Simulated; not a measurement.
# Ladder of methods for the enthalpy of formation of zinc-blende HgTe

Reference value: -0.22 eV/atom (measured, 298 K, not corrected to a static lattice, sources range from -0.220 to -0.167; as tabulated in Zhang et al. (2018), doi:10.1038/s41524-018-0065-z).

```csv
level (code),value (eV/atom),difference (eV/atom)
LDA,-0.136,+0.084
PBE,-0.168,+0.052
PBE-D4,-0.086,+0.134
r²SCAN+rVV10,-0.157,+0.063
PBE0,-0.296,-0.076
```

Nearest, and too close to rank with a margin of 0.053 eV/atom (twice that across the reference) picked here for doubts on the reference and the settings, and for temperature and zero-point motion: PBE (+0.052 eV/atom), r²SCAN+rVV10 (+0.063 eV/atom), PBE0 (-0.076 eV/atom), LDA (+0.084 eV/atom). PBE-D4 has the largest difference from the tabulated value (+0.134 eV/atom), but against the other end of the sources' range (-0.167 eV/atom) PBE0 is the farthest off.

The measured value isn't corrected to a static lattice, so vibrations enter the comparison.  Density-functional levels without +SOC have no spin–orbit coupling, which shifts binding energies of heavy elements. At all levels the reference for mercury is solid Hg (body-centred tetragonal), whereas the standard state at 298 K is the liquid. PBE0: hybrids on metals are sensitive to the k mesh and can open a false gap. Values are at the level's own equilibrium cell; PBE0 at the r²SCAN cell. The program's density-functional and Hartree–Fock values are scalar-relativistic unless marked +SOC, with PAW data made under PBE.

Differences are worked out from the printed values.

The program is a quantum-chemistry and plane-wave code.
